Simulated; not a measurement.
System: rock-salt SrTe. Method: HSE06 (PAW).

Numerical settings: plane-wave cutoff 500 eV, 6×6×6 k mesh, gaussian smearing 0.02 eV, scalar-relativistic PAW data made under PBE.

Computed at the level's own relaxed cell.

**Question.** Give the computed volume per atom, lattice parameter a and band gap.

**Answer.** 
volume per atom: 37.51 Å³/atom
lattice parameter a: 6.695 Å
band gap: 2.48 eV (on the SCF k mesh)

Measured, for comparison: equilibrium volume per atom 36.91 Å³/atom (temperature not stated, not corrected to a static lattice; as tabulated in Roshan et al. (2021), arXiv:2110.13857); lattice constant a 6.659 Å (temperature not stated, not corrected to a static lattice, our sources range from 6.640 to 6.659; as tabulated in Roshan et al. (2021), arXiv:2110.13857). Computed (rounded) less measured: equilibrium volume per atom +1.6 %, lattice constant a +0.5 % (+0.5 % to +0.8 % over the range).

Spin–orbit coupling is not included; with these elements it can move the gap by several tenths of an eV or more.

Computing time: about 8 core-minutes (a rough figure).

The program is a code for electronic structure.
